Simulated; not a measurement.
# H2S (SMILES S), step by step

Wanted: a geometry optimisation (singlet H2S, HSE06/def2-TZVP), then the harmonic vibrations (singlet H2S, HSE06/def2-TZVP), then a single-point energy (singlet H2S, CCSD(T)/STO-3G), then the energy (doublet H2S+, UCCSD(T)/STO-3G), then a geometry optimisation (doublet H2S+, UHSE06/def2-TZVP) of H2S. 

The calculation is run with an electronic-structure code.

5 further runs of the same task are left out: 4 for a known fault of the program, 1 set aside as unsound or not needed.

**The experiment to reproduce.**

NIST CCCBDB quotes, for the gas: vertical ionisation energy 10.5 eV; adiabatic ionisation energy 10.46 eV; dipole moment 0.97 D.

How close the calculation comes is told below.

### Step 1. Starting point

H2S: 3 atoms, total charge 0, spin state singlet. As SMILES, `S`. All atoms were displaced at random from a relaxed shape. The run starts from this shape.

Bond lengths: S1–H2 1.374 Å, S1–H3 1.316 Å. Angles: H2–S1–H3 89.7°.

### Step 2. A structure relaxation at HSE06/def2-TZVP (run 1)

in.yaml reads:

```yaml
crystal:
  periodic: [false, false, false]
  atoms:
    - symbol: S
      position_ang: [0.462328, -0.301224, 0.265875]
    - symbol: H
      position_ang: [0.004513, 0.993346, 0.222940]
    - symbol: H
      position_ang: [-0.614191, -0.695635, -0.379749]
basis:
  gaussian: {orbitals: def2-TZVP}
relax: {}
hamiltonian: {xc: {name: HSE06}}
```

The run is started by

```sh
$ dft run in.yaml --threads 1 --pin off --max-ram 2610MiB --events-out events.jsonl --progress --plain --runs-dir runs
```

Standard output:

```text
Warning: RAYON_NUM_THREADS=1 ignored (pool sized by the plan → 1); use --threads N
The last accepted step is kept in runs//last_step.txt (removed where the run ends without a failure and the disk answers)
[... 6 lines left out ...]
359 factors; their error is unknown
[... 10 lines left out ...]
359 factors; their error is unknown
[... 7 lines left out ...]
359 factors; their error is unknown
[... 5 lines left out ...]
359 factors; their error is unknown
[... 5 lines left out ...]
Total energy: -10864.23975706 eV, -399.2534470256 hartree
[... 3 lines left out ...]
Dipole moment:    -0.197343     0.107149    -0.089928 e Å
```

It took 2.1 s on 1 thread of Arm Neoverse V1, shared host.

Step by step:

| step | energy from the first frame kept (eV) | largest force (eV/Å) |
| --- | --- | --- |
| 1 | 0.0000 | 1.1142 |
| 2 | -0.0243 | 0.4080 |
| 3 | -0.0274 | 0.0022 |

After the run. Bond lengths: S1–H2 1.342 Å, S1–H3 1.342 Å. Angles: H2–S1–H3 92.3°.

### Step 3. The harmonic vibrations at HSE06/def2-TZVP (run 2)

run.yaml reads:

```yaml
crystal:
  periodic: [false, false, false]
  atoms:
    - symbol: S
      position_ang: [0.456360, -0.275647, 0.266693]
    - symbol: H
      position_ang: [0.021719, 0.993120, 0.232225]
    - symbol: H
      position_ang: [-0.625429, -0.720986, -0.389852]
basis:
  gaussian: {orbitals: def2-TZVP}
hamiltonian: {xc: {name: HSE06}}
phonons: {temperatures: {t_min: 100, t_max: 600, t_step: 100}}
```

The run is started by

```sh
$ dft run run.yaml --threads 1 --pin off --max-ram 2610MiB --events-out events.jsonl --progress --plain --runs-dir runs
```

Standard output:

```text
Warning: RAYON_NUM_THREADS=1 ignored (pool sized by the plan → 1); use --threads N
[... 23 lines left out ...]
359 factors; their error is unknown
[... 18 lines left out ...]
359 factors; their error is unknown
[... 11 lines left out ...]
359 factors; their error is unknown
[... 5 lines left out ...]
359 factors; their error is unknown
[... 6 lines left out ...]
359 factors; their error is unknown
[... 5 lines left out ...]
359 factors; their error is unknown
[... 5 lines left out ...]
359 factors; their error is unknown
[... 5 lines left out ...]
359 factors; their error is unknown
[... 9 lines left out ...]
Dipole moment:    -0.197342     0.107148    -0.089927 e Å
Vibrations: 1208.69 2721.90 2737.26 cm⁻¹, zero-point energy 0.413354 eV
```

Wall time 4.8 s (1 thread of Arm Neoverse V1, shared host).

### Step 4. A single-point energy at CCSD(T)/STO-3G (run 3)

input.yaml reads:

```yaml
crystal:
  periodic: [false, false, false]
  atoms:
    - symbol: S
      position_ang: [0.456360, -0.275647, 0.266693]
    - symbol: H
      position_ang: [0.021719, 0.993120, 0.232225]
    - symbol: H
      position_ang: [-0.625429, -0.720986, -0.389852]
basis:
  gaussian:
    orbitals: STO-3G
correlation:
  method: ccsd_t
scf:
  omitted_lower_state_checks: [cluster_reference]
output: {orbitals: {seedname: orbitals}}
```

The run is started by

```sh
$ dft run input.yaml --threads 1 --pin off --max-ram 2610MiB --events-out events.jsonl --progress --plain --runs-dir runs
```

Standard output:

```text
Warning: RAYON_NUM_THREADS=1 ignored (pool sized by the plan → 1); use --threads N
Functional definition: HF
  name "HF"
  exchange = exact_x
  correlation = 0
these checks for a lower state are left out or cut short: cluster_reference
116 factors; integrals over basis functions are off by at most 1.6e-5 eV
mean field evaluation 1: about -10729.2245 eV, gradient 1.1e1 eV
mean field evaluation 2: about -10729.2340 eV, gradient 1.1e1 eV
mean field evaluation 4: about -10729.7600 eV, gradient 1.1e-1 eV
mean field evaluation 8: about -10729.7597 eV, gradient 5.2e-6 eV
mean field -10729.75972582 eV, -394.3113970315 hartree, gradient 5.2e-6 eV, S^2 0.000000; 0 other end points of the search recorded, 0 dependent functions left out
5 core orbitals not correlated: weight in the atoms' cores, before any rotation towards them, 1.000 or more for the frozen orbitals, at most 0.000 for the correlated occupied ones
reference -10729.75972582 eV, -394.3113970315 hartree; 4, 4 occupied and 2, 2 virtual orbitals, 116 factors
second order -0.78332974 eV of doubles, -0.00000000 eV of singles
cycle   1  -1.02925333 eV  change   -2.5e-1 eV  update   4.0e-2
cycle   2  -1.16284186 eV  change   -1.3e-1 eV  update   1.5e-2
cycle   3  -1.16468274 eV  change   -1.8e-3 eV  update   2.0e-3
cycle   4  -1.16510008 eV  change   -4.2e-4 eV  update   4.0e-4
cycle   5  -1.16491006 eV  change    1.9e-4 eV  update   4.6e-5
cycle   6  -1.16492753 eV  change   -1.7e-5 eV  update   8.1e-6
cycle   7  -1.16492294 eV  change    4.6e-6 eV  update   8.3e-7
perturbative correction -0.00097699 eV, -0.0000359037 hartree
Total energy: -10730.92562575 eV, -394.3542430638 hartree
Checks for a lower state left out: cluster_reference
```

It took 0.08 s on 1 thread of Arm Neoverse V1, shared host.

### Step 5. The doublet cation: a single-point energy at UCCSD(T)/STO-3G (run 4)

job.yaml reads:

```yaml
crystal:
  periodic: [false, false, false]
  atoms:
    - symbol: S
      position_ang: [0.456360, -0.275647, 0.266693]
    - symbol: H
      position_ang: [0.021719, 0.993120, 0.232225]
    - symbol: H
      position_ang: [-0.625429, -0.720986, -0.389852]
basis:
  gaussian:
    orbitals: STO-3G
total_charge: 1
magnetization:
  spin_polarized: true
  initial_magnetization: 1
correlation:
  method: ccsd_t
scf:
  omitted_lower_state_checks: [cluster_reference]
```

The run is started by

```sh
$ dft run job.yaml --threads 1 --pin off --max-ram 2610MiB --events-out events.jsonl --progress --plain --runs-dir runs
```

Standard output:

```text
Warning: RAYON_NUM_THREADS=1 ignored (pool sized by the plan → 1); use --threads N
Functional definition: HF
  name "HF"
  exchange = exact_x
  correlation = 0
these checks for a lower state are left out or cut short: cluster_reference
116 factors; integrals over basis functions are off by at most 1.6e-5 eV
mean field evaluation 1: about -10722.7669 eV, gradient 4.5e0 eV
mean field evaluation 2: about -10722.7718 eV, gradient 4.5e0 eV
mean field evaluation 4: about -10722.9607 eV, gradient 4.1e-1 eV
mean field evaluation 8: about -10722.9651 eV, gradient 5.4e-7 eV
mean field -10722.96510684 eV, -394.0616993897 hartree, gradient 3.3e-6 eV, S^2 0.757600; 0 other end points of the search recorded, 0 dependent functions left out
5 core orbitals not correlated: weight in the atoms' cores, before any rotation towards them, 1.000 or more for the frozen orbitals, at most 0.000 for the correlated occupied ones
reference -10722.96510684 eV, -394.0616993897 hartree; 4, 3 occupied and 2, 3 virtual orbitals, 116 factors
second order -0.73777271 eV of doubles, -0.00000000 eV of singles
cycle   1  -0.97894544 eV  change   -2.4e-1 eV  update   4.2e-2
cycle   2  -1.12428499 eV  change   -1.5e-1 eV  update   1.8e-2
cycle   3  -1.13070952 eV  change   -6.4e-3 eV  update   4.8e-3
cycle   4  -1.13394646 eV  change   -3.2e-3 eV  update   1.6e-3
cycle   5  -1.13340944 eV  change    5.4e-4 eV  update   3.8e-4
cycle   6  -1.13371210 eV  change   -3.0e-4 eV  update   7.6e-5
cycle   7  -1.13371474 eV  change   -2.6e-6 eV  update   1.3e-5
cycle   8  -1.13370934 eV  change    5.4e-6 eV  update   3.3e-6
perturbative correction -0.00075752 eV, -0.0000278385 hartree
Total energy: -10724.09957371 eV, -394.1033902780 hartree
Checks for a lower state left out: cluster_reference
```

Wall time 0.1 s (1 thread of Arm Neoverse V1, shared host).

### Step 6. The doublet cation: a structure relaxation at UHSE06/def2-TZVP (run 5)

in.yaml reads:

```yaml
crystal:
  periodic: [false, false, false]
  atoms:
    - symbol: S
      position_ang: [0.456360, -0.275647, 0.266693]
    - symbol: H
      position_ang: [0.021719, 0.993120, 0.232225]
    - symbol: H
      position_ang: [-0.625429, -0.720986, -0.389852]
basis:
  gaussian:
    orbitals: def2-TZVP
relax: {}
total_charge: 1
magnetization:
  spin_polarized: true
  initial_magnetization: 1
hamiltonian:
  xc: {name: HSE06}
```

The run is started by

```sh
$ dft run in.yaml --threads 1 --pin off --max-ram 2610MiB --events-out events.jsonl --progress --plain --runs-dir runs
```

Standard output:

```text
Warning: RAYON_NUM_THREADS=1 ignored (pool sized by the plan → 1); use --threads N
The last accepted step is kept in runs//last_step.txt (removed where the run ends without a failure and the disk answers)
[... 6 lines left out ...]
359 factors; their error is unknown
[... 10 lines left out ...]
359 factors; their error is unknown
[... 7 lines left out ...]
359 factors; their error is unknown
[... 6 lines left out ...]
359 factors; their error is unknown
[... 6 lines left out ...]
359 factors; their error is unknown
[... 4 lines left out ...]
Total energy: -10853.92312471 eV, -398.8743177797 hartree
[... 3 lines left out ...]
Dipole moment:    -0.250076     0.135777    -0.113958 e Å
```

Wall time 4.2 s (1 thread of Arm Neoverse V1, shared host).

Steps, from the record of the run:

| step | energy from the first frame kept (eV) | largest force (eV/Å) |
| --- | --- | --- |
| 1 | 0.0000 | 0.7017 |
| 2 | -0.0103 | 0.3133 |
| 3 | -0.0108 | 0.1777 |
| 4 | -0.0122 | 0.0072 |

After the run. Bond lengths: S1–H2 1.363 Å, S1–H3 1.363 Å. Angles: H2–S1–H3 93.0°.

### Step 7. Outcome

| quantity | value |
| --- | --- |
| run 1, HSE06/def2-TZVP: total energy at the end | -399.25345 Eh |
| run 1, HSE06/def2-TZVP: dipole moment | 1.16 D |
| run 2, HSE06/def2-TZVP: largest force on an atom | 0.002 eV/Å |
| run 2, HSE06/def2-TZVP: lowest harmonic wavenumber | 1209 cm⁻¹ |
| run 2, HSE06/def2-TZVP: highest harmonic wavenumber | 2737 cm⁻¹ |
| run 2, HSE06/def2-TZVP: zero-point energy | 39.9 kJ/mol |
| run 3, CCSD(T)/STO-3G: total energy | -394.35424 Eh |
| run 3, CCSD(T)/STO-3G: HOMO energy (Hartree–Fock orbitals) | -7.55 eV |
| run 3, CCSD(T)/STO-3G: LUMO energy (Hartree–Fock orbitals) | 12.66 eV |
| run 3, CCSD(T)/STO-3G: HOMO–LUMO gap (Hartree–Fock orbitals) | 20.22 eV |
| run 3, CCSD(T)/STO-3G: correlation energy (5 core orbitals frozen) | -42.8 mEh |
| run 3, CCSD(T)/STO-3G: (T) correction | -0.04 mEh |
| run 3, CCSD(T)/STO-3G: T1 diagnostic | 0.004 |
| doublet cation, run 4: total energy | -394.10339 Eh |
| doublet cation, run 4: correlation energy (5 core orbitals frozen) | -41.7 mEh |
| doublet cation, run 4: (T) correction | -0.03 mEh |
| doublet cation, run 4: ⟨S²⟩ of the reference determinant | 0.758 |
| doublet cation, run 4: T1 diagnostic | 0.007 |
| doublet cation, run 5: total energy at the end | -398.87432 Eh |
| doublet cation, run 5: ⟨S²⟩ | 0.756 |
| vertical ionisation energy (to the doublet cation), CCSD(T)/STO-3G | 6.826 eV |
| adiabatic ionisation energy (to the doublet cation, no zero-point term), HSE06/def2-TZVP | 10.317 eV |

In words: At CCSD(T)/STO-3G: the vertical ionisation energy comes to 6.83 eV (659 kJ/mol). The measured vertical value is 10.50 eV (NIST CCCBDB): this level is 3.67 eV (35 %) too low. In a minimal basis such a difference can be off by several eV, whatever the method. At HSE06/def2-TZVP: the adiabatic ionisation energy (to the doublet cation, no zero-point term) is 10.32 eV (995 kJ/mol). The measured adiabatic value is 10.46 eV (NIST CCCBDB), which includes the change in zero-point energy. The optimisation (run 1, HSE06/def2-TZVP) took 2 steps and changed the energy by -0.027 eV.
